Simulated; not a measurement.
Zinc-blende CuBr, relaxed (plane waves) with several semilocal functionals. Each gives its own volume and its own bulk modulus:

```json
[
 {"level": "LDA", "V0 (Å³/atom)": "20.831", "bulk modulus (GPa)": "64.18", "ln V0": "3.0364", "ln B0": "4.1617"},
 {"level": "PBEsol-D3(BJ)", "V0 (Å³/atom)": "20.999", "bulk modulus (GPa)": "61.48", "ln V0": "3.0445", "ln B0": "4.1187"},
 {"level": "PBEsol", "V0 (Å³/atom)": "21.774", "bulk modulus (GPa)": "54.85", "ln V0": "3.0807", "ln B0": "4.0046"},
 {"level": "PBE-D3(BJ)", "V0 (Å³/atom)": "22.260", "bulk modulus (GPa)": "50.86", "ln V0": "3.1028", "ln B0": "3.9291"},
 {"level": "PBE-D4", "V0 (Å³/atom)": "22.263", "bulk modulus (GPa)": "51.16", "ln V0": "3.1029", "ln B0": "3.9350"},
 {"level": "RPBE", "V0 (Å³/atom)": "24.921", "bulk modulus (GPa)": "33.49", "ln V0": "3.2157", "ln B0": "3.5112"}
]
```

Q: Fit a straight line to ln B0 against ln V0. What does it predict for revPBE, whose volume is 24.487 Å³/atom?

A: With x = ln V0 and y = ln B0: means 3.09717 and 3.94338; Σ(Δx Δy) = -0.07486, Σ(Δx²) = 0.02085, so the slope is -3.59. At x = 3.1981 the line gives y = 3.94338 + (-3.59) × (3.1981 − 3.09717) = 3.5810, or 35.91 GPa. The run with revPBE gives 35.83 GPa, -0.2 % from the line. The rows used scatter about it by up to 1.4 %, while the largest value lies 92 % above the smallest.

Measured: 36.6 GPa (measured, temperature not stated, not corrected to a static lattice; as tabulated in Gopakumar et al. (2017), arXiv:1612.07068).

The program's density-functional and Hartree–Fock values are scalar-relativistic unless marked +SOC, with PAW data made under PBE.

The program is an electronic-structure code.
